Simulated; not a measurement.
Question: CuI (zinc blende, F-43m) is relaxed with the unnamed program at the PBE level (PAW). What lattice parameters of the conventional cell result?

Answer: a = 6.079 Å.

Question: Is it a metal or does it have a gap at this level?

Answer: A gap of 1.10 eV, direct.

Measured, for comparison: gap (eV) 3.12 [temperature not stated; as given in arXiv:2211.14644] against 1.10; a (Å) 6.053 [temperature not stated; as given in arXiv:2305.18931] against 6.079. The calculation is for a static lattice.

The PBE relaxation kept the symmetry of its start; phonons on a q-mesh show no instability. The run is not spin-polarised. Scalar-relativistic: spin–orbit coupling is off unless named, which matters more the heavier the elements.

Potentials: the later of the program's two PAW sets.
